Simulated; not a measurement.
System: rock-salt EuSe. Method: revPBE (PAW).

Settings: plane-wave cutoff 520 eV, spin-polarised with parallel moments, scalar-relativistic PAW data made under PBE.

Computed at the level's own relaxed cell.

Question: Estimate the equilibrium volume per atom, bulk modulus, lattice parameter a and pressure derivative B′ of the bulk modulus that the calculation returns.

Answer: 
- equilibrium volume per atom = 29.58 Å³/atom
- bulk modulus = 38.6 GPa
- lattice parameter a = 6.185 Å
- pressure derivative B′ of the bulk modulus = 4.3

Measured, for comparison: bulk modulus 52 GPa (room temperature, no zero-point or thermal correction; as tabulated in arXiv:1003.2039). Computed (rounded) less measured: bulk modulus -26 %.

Note: the magnetic order was assumed, not searched for or taken from measurement; the 4f shell is treated without U or exact exchange, so its levels and filling can be wrong.

Spin–orbit coupling is not included.

Computing time: around 13 core-minutes (rough).

The program is a quantum-chemistry and plane-wave code.
